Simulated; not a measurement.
# CH₄Si (triplet): correlated methods under varied settings at distance C1–H5 along a hydrogen transfer = 1.013 Å

Aim: run CH₄Si (triplet) at one geometry under a spread of methods and options, and see what each costs and gives.

Program: an electronic-structure code, Gaussian basis. Level of theory: the settings change from run to run. These are calculated values, not measurements.

7 further runs of the same task are left out: 1 for a mislabelled method, 4 that didn't finish, 2 set aside as unsound or not needed.

## 1. The system

The geometry derives from fragments relaxed apart (PBE0/def2-TZVP) and kept rigid, so it is no stationary point. A hydrogen atom is moved between rigid fragments.

6 atoms, charge 0, spin multiplicity 3.

Atoms are counted from 1 here; the program's logs count them from 0.

Bond lengths: C1–H2 1.090 Å, C1–H3 1.090 Å, C1–H4 1.090 Å, C1–H5 1.013 Å. Angles: H2–C1–H3 109.5°, H2–C1–H4 109.5°, H2–C1–H5 109.5°, H3–C1–H4 109.5°, H3–C1–H5 109.5°, H4–C1–H5 109.5°.

Coordinates:

```
C    -1.84779    0.00000    0.00000
H    -2.21100    1.02730    0.00000
H    -2.21100   -0.51365    0.88967
H    -2.21100   -0.51365   -0.88967
H    -0.83479    0.00000    0.00000
Si    1.05821    0.00000    0.00000
```

## 2. CISD/cc-pVDZ

Contents of in.yaml:

```yaml
crystal:
  periodic: [false, false, false]
  atoms:
    - {symbol: C, position_ang: [-1.847791, 0.000000, 0.000000]}
    - {symbol: H, position_ang: [-2.210997, 1.027301, 0.000000]}
    - {symbol: H, position_ang: [-2.210997, -0.513650, 0.889668]}
    - {symbol: H, position_ang: [-2.210997, -0.513650, -0.889669]}
    - {symbol: H, position_ang: [-0.834791, 0.000000, 0.000000]}
    - {symbol: Si, position_ang: [1.058209, 0.000000, 0.000000]}
basis:
  gaussian: {orbitals: cc-pVDZ}
magnetization: {spin_polarized: false, initial_magnetization: 2}
correlation: {active_space: {ras: {orbitals: [5, 2, 39], electrons: 12, max_holes: 2, max_particles: 2}, fixed_orbitals: true}}
scf: {lower_state_search: off}
```

Command:

```sh
> dft run in.yaml --threads 1 --pin off --events-out ev --progress --plain --max-ram 2393MiB
```

Output:

```text
Functional definition: HF
  name "HF"
  cite "Fock, Z. Phys. 61, 126 (1930) doi:10.1007/BF01340294"
  parent pbe
  exchange = exact_x
  correlation = 0
these checks for a lower state are left out or cut short: stability, starts, cluster_reference, orbital_swaps, neighbouring_geometries, increment
486 factors; integrals over basis functions are off by at most 1.2e-3 eV
mean field evaluation 1: about -8951.9851 eV, gradient 1.9e1 eV
mean field evaluation 2: about -8952.0200 eV, gradient 1.9e1 eV
mean field evaluation 4: about -8953.2100 eV, gradient 1.8e0 eV
mean field evaluation 8: about -8953.2262 eV, gradient 2.3e-4 eV
mean field -8953.22620039 eV, -329.0249941498 hartree, gradient 3.0e-6 eV, S^2 2.000000; 0 other end points of the search recorded, 0 dependent functions left out
reference -8953.22620039 eV, -329.0249941498 hartree; 13, 11 occupied and 39, 41 virtual orbitals, 486 factors
state -8959.63164889 eV, -329.2603900403 hartree
Total energy: -8959.63164889 eV, -329.2603900403 hartree
Checks for a lower state left out: stability, starts, cluster_reference, orbital_swaps, neighbouring_geometries, increment
```

Wall time 3.2 s (1 thread of Arm Neoverse V2, shared host).

From the report: 167,486 determinants.

## 3. BCCD on ROHF/cc-pVDZ

Changes to in.yaml since step 2:

```diff
@@ -12,3 +12,4 @@
 magnetization: {spin_polarized: false, initial_magnetization: 2}
-correlation: {active_space: {ras: {orbitals: [5, 2, 39], electrons: 12, max_holes: 2, max_particles: 2}, fixed_orbitals: true}}
-scf: {lower_state_search: off}
+hamiltonian: {pseudopotentials: {relativity: scalar}}
+correlation: {method: bccd, electrons: valence}
+output: {forces: true}
```

The command is unchanged.

Output, cut to the lines that bear on the results:

```text
Functional definition: HF
  name "HF"
  cite "Fock, Z. Phys. 61, 126 (1930) doi:10.1007/BF01340294"
  parent pbe
[...]
486 factors; integrals over basis functions are off by at most 1.2e-3 eV
[...]
mean field -8968.38863428 eV, -329.5822033175 hartree, gradient 2.8e-6 eV, S^2 2.000000; 8 other end points of the search recorded, 0 dependent functions left out
[...]
determinant -8968.38863428 eV, -329.5822033175 hartree, with singles and doubles -8975.37459897 eV, -329.8389327848 hartree
determinant -8967.54116416 eV, -329.5510593653 hartree, with singles and doubles -8974.60931382 eV, -329.8108090744 hartree
6 core orbitals not correlated: weight in the atoms' cores, before any rotation towards them, 1.000 or more for the frozen orbitals, at most 0.000 for the correlated occupied ones
reference -8968.38863428 eV, -329.5822033175 hartree; 7, 5 occupied and 39, 41 virtual orbitals, 486 factors
second order -5.82147130 eV of doubles, -0.06411117 eV of singles
cycle   1  -6.98462725 eV  change    1.3e-3 eV  update   2.3e-3
[...]
cycle  11  -6.98280191 eV  change   -8.8e-8 eV  update   3.4e-7
[...]
Total energy: -8975.37143618 eV, -329.8388165545 hartree
Relativity: scalar
Atom 0 at    -1.847791     0.000000     0.000000 Å, force    -4.184299     0.000017     0.000000 eV/Å
Atom 1 at    -2.210997     1.027301     0.000000 Å, force    -0.067156     0.418203    -0.000000 eV/Å
Atom 2 at    -2.210997    -0.513650     0.889668 Å, force    -0.067162    -0.209110     0.362186 eV/Å
Atom 3 at    -2.210997    -0.513650    -0.889669 Å, force    -0.067162    -0.209110    -0.362186 eV/Å
Atom 4 at    -0.834791     0.000000     0.000000 Å, force     3.427917    -0.000000    -0.000000 eV/Å
Atom 5 at     1.058209     0.000000     0.000000 Å, force     0.957863    -0.000000    -0.000000 eV/Å
Dipole moment:    -0.272586     0.000000    -0.000000 e Å
```

It took 6.5 s on 1 thread of Arm Neoverse V2, shared host.

From the report: correlation -6.9828 eV; largest double amplitude 0.07.

## 4. BCCD(T) on ROHF/cc-pVDZ

Changes to in.yaml since step 3:

```diff
@@ -10,6 +10,4 @@
 basis:
-  gaussian: {orbitals: cc-pVDZ}
+  gaussian: {orbitals: cc-pVDZ, point_charges: [{charge: -0.50, position_ang: [5.015, 0.139, -0.144]}]}
 magnetization: {spin_polarized: false, initial_magnetization: 2}
-hamiltonian: {pseudopotentials: {relativity: scalar}}
-correlation: {method: bccd, electrons: valence}
-output: {forces: true}
+correlation: {method: bccd_t, electrons: valence}
```

Same command.

Output, cut to the lines that bear on the results:

```text
Functional definition: HF
  name "HF"
  cite "Fock, Z. Phys. 61, 126 (1930) doi:10.1007/BF01340294"
  parent pbe
[...]
486 factors; integrals over basis functions are off by at most 1.2e-3 eV
[...]
mean field -8953.28854090 eV, -329.0272851212 hartree, gradient 1.2e-6 eV, S^2 2.000000; 10 other end points of the search recorded, 0 dependent functions left out
[...]
determinant -8953.28854090 eV, -329.0272851212 hartree, with singles and doubles -8960.26578617 eV, -329.2836941553 hartree
determinant -8952.27339575 eV, -328.9899792249 hartree, with singles and doubles -8959.35514444 eV, -329.2502286892 hartree
determinant -8952.27322405 eV, -328.9899729151 hartree, with singles and doubles -8959.35498448 eV, -329.2502228106 hartree
determinant -8952.27320958 eV, -328.9899723832 hartree, with singles and doubles -8959.35497261 eV, -329.2502223746 hartree
determinant -8952.27303923 eV, -328.9899661231 hartree, with singles and doubles -8959.35481271 eV, -329.2502164982 hartree
6 core orbitals not correlated: weight in the atoms' cores, before any rotation towards them, 1.000 or more for the frozen orbitals, at most 0.000 for the correlated occupied ones
reference -8953.28854090 eV, -329.0272851212 hartree; 7, 5 occupied and 39, 41 virtual orbitals, 486 factors
second order -5.81577690 eV of doubles, -0.06218849 eV of singles
cycle   1  -6.97592884 eV  change    1.3e-3 eV  update   2.3e-3
[...]
cycle   7  -6.97414749 eV  change   -2.0e-7 eV  update   6.5e-6
perturbative correction -0.15912383 eV, -0.0058476928 hartree
Total energy: -8960.42181222 eV, -329.2894280070 hartree
```

Wall time 3.9 s (1 thread of Arm Neoverse V2, shared host).

From the report: correlation -7.1333 eV; largest double amplitude 0.08.

## 5. CCSD(T)/cc-pVDZ

Changes to in.yaml since step 4:

```diff
@@ -10,4 +10,6 @@
 basis:
-  gaussian: {orbitals: cc-pVDZ, point_charges: [{charge: -0.50, position_ang: [5.015, 0.139, -0.144]}]}
+  gaussian: {orbitals: cc-pVDZ}
 magnetization: {spin_polarized: false, initial_magnetization: 2}
-correlation: {method: bccd_t, electrons: valence}
+hamiltonian: {xc: {name: PBE}}
+correlation: {method: ccsd_t, electrons: outside_noble_gas}
+accuracy: high
```

Launched as before.

Output, cut to the lines that bear on the results:

```text
Functional definition: PBE
  name "PBE"
  cite "Perdew, Burke & Ernzerhof, Phys. Rev. Lett. 77, 3865 (1996) doi:10.1103/PhysRevLett.77.3865"
  parent pbe
[...]
1156 factors; integrals over basis functions are off by at most 3.4e-9 eV
[...]
mean field -8970.35689183 eV, -329.6545354485 hartree, gradient 6.1e-8 eV, S^2 2.000000; 7 other end points of the search recorded, 0 dependent functions left out
[...]
6 core orbitals not correlated: weight in the atoms' cores, before any rotation towards them, 1.000 or more for the frozen orbitals, at most 0.000 for the correlated occupied ones
reference -8952.87308116 eV, -329.0120172574 hartree; 7, 5 occupied and 39, 41 virtual orbitals, 1156 factors
second order -6.00729172 eV of doubles, -0.27942864 eV of singles
cycle   1  -6.95954650 eV  change   -6.8e-1 eV  update   6.5e-2
[...]
cycle  25  -7.23976873 eV  change   7.0e-10 eV  update  8.3e-10
perturbative correction -0.17150980 eV, -0.0063028688 hartree
Total energy: -8960.28435969 eV, -329.2843767197 hartree
```

It took 21 s on 1 thread of Arm Neoverse V2, shared host.

From the report: correlation -7.4113 eV; T1 0.020; largest double amplitude 0.08. The orbitals are Kohn-Sham ones, so correlation energy and T1 don't compare with those on Hartree-Fock orbitals.

## 6. All runs side by side

Where basis and cores are those of an earlier UCCSDT(Q)/cc-pVDZ run (-8960.3992 eV), and the state is the same kind, the miss against it is given.

| level | correlated | functions | energy (eV) | from UCCSDT(Q) (meV) | time |
| --- | --- | --- | --- | --- | --- |
| CISD/cc-pVDZ | outside noble gas | 52 | -8959.6316 | 767.5 | 3.2 s |
| BCCD on ROHF/cc-pVDZ (relativity set) | valence | 52 | -8975.3714 |  | 6.5 s |
| BCCD(T) on ROHF/cc-pVDZ (beside a point charge) | valence | 52 | -8960.4218 |  | 3.9 s |
| CCSD(T)/cc-pVDZ (on PBE orbitals) | outside noble gas | 52 | -8960.2844 | 114.8 | 21 s |

## 7. What came out

| quantity | value |
| --- | --- |
| runs | 4 |
| quickest | CISD/cc-pVDZ, 3.2 s |
| slowest | CCSD(T)/cc-pVDZ (on PBE orbitals), 21 s |

**Reading.** Total energies in different bases, with other cores or another treatment of relativity can't be set against each other. CCSD(T)/cc-pVDZ (on PBE orbitals) took 6 times as long as CISD/cc-pVDZ; the jobs differ in more than the method. Among the correlated runs with a miss given, it spans +115 to +768 meV. Cores frozen from Kohn-Sham orbitals shift the total energy.
